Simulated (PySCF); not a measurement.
C3H9N, charge -1, doublet, at the geometry of the source list (a state made from the parent by changing its charge; the spin is typed, not shown lowest) (in this run its highest filled SCF level lies above zero, so its values depend strongly on the basis, on diffuse functions most of all); B3LYP/6-31G*, IEF-PCM(toluene) in PySCF.

The PySCF input:
```python
from pyscf import gto, scf, dft, solvent

mol = gto.Mole()
mol.atom = '''
    C    -0.35560000    1.30110000    0.28580000
    N    -0.13830000   -0.12010000    0.43680000
    C     1.26410000   -0.45470000    0.31910000
    C    -0.94200000   -0.87640000   -0.49940000
    H    -0.06920000    1.67410000   -0.71200000
    H     0.22820000    1.83590000    1.03440000
    H    -1.41010000    1.52120000    0.44790000
    H     1.68130000   -0.20620000   -0.67080000
    H     1.39270000   -1.52280000    0.49050000
    H     1.82580000    0.08880000    1.07780000
    H    -0.68580000   -0.66290000   -1.55040000
    H    -0.79780000   -1.94030000   -0.31680000
    H    -1.99310000   -0.63780000   -0.34290000
'''
mol.basis = '6-31g*'
mol.charge = -1
mol.spin = 1
mol.verbose = 4
mol.build()

mf = dft.UKS(mol)
mf.xc = 'b3lyp'
mf = mf.PCM()
mf.with_solvent.method = 'IEF-PCM'
mf.with_solvent.eps = 2.3741
mf.kernel()
mf.analyze()
```

Output, abridged:

```
PySCF version 2.14.0

[INPUT] verbose = 4
[INPUT] num. atoms = 13
[INPUT] num. electrons = 35
[INPUT] charge = -1
[INPUT] spin (= nelec alpha-beta = 2S) = 1
[INPUT] symmetry False subgroup None
[INPUT] Mole.unit = angstrom
[INPUT] Symbol           X                Y                Z      unit          X                Y                Z       unit  Magmom
[...]
nuclear repulsion = 139.226591201862
number of shells = 42
number of NR pGTOs = 144
number of NR cGTOs = 74
basis = 6-31g*
ecp = {}

******** <class 'pyscf.solvent._attach_solvent.PCMUKS'> ********
method = PCMUKS
initial guess = minao
damping factor = 0
level_shift factor = 0
DIIS = <class 'pyscf.scf.diis.CDIIS'>
diis_start_cycle = 1
diis_space = 8
diis_damp = 0
SCF conv_tol = 1e-09
SCF conv_tol_grad = None
SCF max_cycles = 50
direct_scf = True
direct_scf_tol = 1e-13
number electrons alpha = 18  beta = 17
XC library pyscf.dft.libxc version 7.1.2
    S. Lehtola, C. Steigemann, M. J. T. Oliveira, and M. A. L. Marques,  SoftwareX 7, 1–5 (2018)
XC functionals = b3lyp
    P. J. Stephens, F. J. Devlin, C. F. Chabalowski, and M. J. Frisch,  J. Phys. Chem. 98, 11623 (1994)
radial grids:
    Treutler-Ahlrichs [JCP 102, 346 (1995); DOI:10.1063/1.469408] (M4) radial grids

becke partition: Becke, JCP 88, 2547 (1988); DOI:10.1063/1.454033
pruning grids: <function nwchem_prune>
grids dens level: 3
symmetrized grids: False
atomic radii adjust function: <function treutler_atomic_radii_adjust>
small_rho_cutoff = 0
******** <class 'pyscf.solvent.pcm.PCM'> (In testing) ********

WARN: PCM is an experimental feature. It is still in testing.
Features and APIs may be changed in the future.

lebedev_order = 29 (302 grids per sphere)
eps = 2.3741
frozen = False
Set gradient conv threshold to 3.16228e-05
tot grids = 144528
PCM E_diel = -0.000183845577584822
Solvent Energy = -0.000183845577584822
init E= -174.631643371025

PCM E_diel = -0.0554136401382216
Solvent Energy = -0.0554136401382216
cycle= 1 E= -174.290950255825  delta_E= 0.341  |g|= 0.345  |ddm|=    6
PCM E_diel = -0.0477375317140455
Solvent Energy = -0.0477375317140455
cycle= 2 E= -174.260132468004  delta_E= 0.0308  |g|= 0.443  |ddm|= 3.88
PCM E_diel = -0.0508919780106319
Solvent Energy = -0.0508919780106319
cycle= 3 E= -174.365767289336  delta_E= -0.106  |g|= 0.0476  |ddm|= 1.27
PCM E_diel = -0.0505470790645803
Solvent Energy = -0.0505470790645803
cycle= 4 E= -174.366541801716  delta_E= -0.000775  |g|= 0.0244  |ddm|= 0.23
PCM E_diel = -0.0505772156141037
Solvent Energy = -0.0505772156141037
cycle= 5 E= -174.366808037677  delta_E= -0.000266  |g|= 0.00337  |ddm|= 0.139
PCM E_diel = -0.050566684721654
Solvent Energy = -0.050566684721654
cycle= 6 E= -174.366820280657  delta_E= -1.22e-05  |g|= 0.000633  |ddm|= 0.0776
PCM E_diel = -0.0505553833140854
Solvent Energy = -0.0505553833140854
cycle= 7 E= -174.366821813122  delta_E= -1.53e-06  |g|= 0.000261  |ddm|= 0.0403
PCM E_diel = -0.0505509836492996
Solvent Energy = -0.0505509836492996
cycle= 8 E= -174.366821958017  delta_E= -1.45e-07  |g|= 4.38e-05  |ddm|= 0.0133
PCM E_diel = -0.0505507223746467
Solvent Energy = -0.0505507223746467
cycle= 9 E= -174.366821961715  delta_E= -3.7e-09  |g|= 2.84e-05  |ddm|= 0.00166
PCM E_diel = -0.0505507092218794
Solvent Energy = -0.0505507092218794
cycle= 10 E= -174.36682196221  delta_E= -4.96e-10  |g|= 8.03e-06  |ddm|= 0.000247
PCM E_diel = -0.05055071337455
Solvent Energy = -0.05055071337455
Extra cycle  E= -174.366821962257  delta_E= -4.62e-11  |g|= 8.97e-06  |ddm|= 0.000182
converged SCF energy = -174.366821962257  <S^2> = 0.75100985  2S+1 = 2.0010096
**** SCF Summaries ****
Total Energy =                        -174.366821962256523
Nuclear Repulsion Energy =             139.226591201862021
One-electron Energy =                 -516.282448700336204
Two-electron Energy =                  202.739586249592179
Two-electron Coulomb Energy =          229.585953959089977
DFT Exchange-Correlation Energy =      -26.846367709497809
**** MO energy ****
[...]
spin_pop of  0 C 3pz       0.00015
spin_pop of  0 C 3dxy     -0.00000
spin_pop of  0 C 3dyz      0.00002
spin_pop of  0 C 3dz^2    -0.00007
spin_pop of  0 C 3dxz     -0.00005
spin_pop of  0 C 3dx2-y2   -0.00013
spin_pop of  1 N 1s        0.00000
spin_pop of  1 N 2s        0.01441
spin_pop of  1 N 3s        0.00087
spin_pop of  1 N 2px      -0.00226
spin_pop of  1 N 2py      -0.00222
spin_pop of  1 N 2pz      -0.00314
spin_pop of  1 N 3px       0.00007
spin_pop of  1 N 3py       0.00006
spin_pop of  1 N 3pz       0.00053
spin_pop of  1 N 3dxy     -0.00000
spin_pop of  1 N 3dyz      0.00002
spin_pop of  1 N 3dz^2     0.00009
spin_pop of  1 N 3dxz      0.00003
spin_pop of  1 N 3dx2-y2   -0.00000
spin_pop of  2 C 1s        0.00000
spin_pop of  2 C 2s        0.05954
spin_pop of  2 C 3s        0.00404
spin_pop of  2 C 2px       0.05337
spin_pop of  2 C 2py      -0.00196
spin_pop of  2 C 2pz      -0.00386
spin_pop of  2 C 3px       0.01045
spin_pop of  2 C 3py       0.00101
spin_pop of  2 C 3pz       0.00020
spin_pop of  2 C 3dxy     -0.00002
spin_pop of  2 C 3dyz     -0.00005
spin_pop of  2 C 3dz^2    -0.00007
spin_pop of  2 C 3dxz      0.00002
spin_pop of  2 C 3dx2-y2   -0.00011
spin_pop of  3 C 1s        0.00000
spin_pop of  3 C 2s        0.05969
spin_pop of  3 C 3s        0.00406
spin_pop of  3 C 2px       0.01573
spin_pop of  3 C 2py       0.01299
spin_pop of  3 C 2pz       0.01884
spin_pop of  3 C 3px       0.00466
spin_pop of  3 C 3py       0.00403
spin_pop of  3 C 3pz       0.00295
spin_pop of  3 C 3dxy     -0.00007
spin_pop of  3 C 3dyz     -0.00008
spin_pop of  3 C 3dz^2     0.00002
spin_pop of  3 C 3dxz     -0.00008
spin_pop of  3 C 3dx2-y2   -0.00002
spin_pop of  4 H 1s        0.02958
spin_pop of  4 H 2s        0.02995
spin_pop of  5 H 1s        0.04589
spin_pop of  5 H 2s        0.02820
spin_pop of  6 H 1s        0.04608
spin_pop of  6 H 2s        0.02822
spin_pop of  7 H 1s        0.02926
spin_pop of  7 H 2s        0.02976
spin_pop of  8 H 1s        0.04620
spin_pop of  8 H 2s        0.02828
spin_pop of  9 H 1s        0.04603
spin_pop of  9 H 2s        0.02816
spin_pop of  10 H 1s        0.02967
spin_pop of  10 H 2s        0.02991
spin_pop of  11 H 1s        0.04590
spin_pop of  11 H 2s        0.02818
spin_pop of  12 H 1s        0.04606
spin_pop of  12 H 2s        0.02825
 ** Mulliken Spin Density (per atom)  **
spin density of  0 C =      0.12266
spin density of  1 N =      0.00847
spin density of  2 C =      0.12257
spin density of  3 C =      0.12272
spin density of  4 H =      0.05953
spin density of  5 H =      0.07409
spin density of  6 H =      0.07430
spin density of  7 H =      0.05902
spin density of  8 H =      0.07448
spin density of  9 H =      0.07419
spin density of  10 H =      0.05958
spin density of  11 H =      0.07408
spin density of  12 H =      0.07431
 ** Mulliken pop alpha/beta on meta-lowdin orthogonal AOs **
 ** Mulliken pop       alpha | beta **
In total            18.00000 | 17.00000
 ** Mulliken atomic charges   ( Nelec_alpha | Nelec_beta ) **
charge of  0C =     -0.26920  (     3.19593      3.07327 )
charge of  1N =     -0.21144  (     3.60995      3.60148 )
charge of  2C =     -0.26938  (     3.19597      3.07341 )
charge of  3C =     -0.26958  (     3.19615      3.07343 )
charge of  4H =     -0.01235  (     0.53594      0.47641 )
charge of  5H =      0.00921  (     0.53244      0.45835 )
charge of  6H =      0.00899  (     0.53266      0.45835 )
charge of  7H =     -0.01136  (     0.53519      0.47617 )
charge of  8H =      0.00890  (     0.53279      0.45831 )
charge of  9H =      0.00932  (     0.53243      0.45825 )
charge of  10H =     -0.01168  (     0.53563      0.47605 )
charge of  11H =      0.00935  (     0.53237      0.45828 )
charge of  12H =      0.00920  (     0.53255      0.45825 )

WARN: System has nonzero charge -1; the dipole moment is origin-dependent.
Location of origin: [0. 0. 0.]

Dipole moment(X, Y, Z, Debye):  0.14846,  0.12108, -0.45238
```
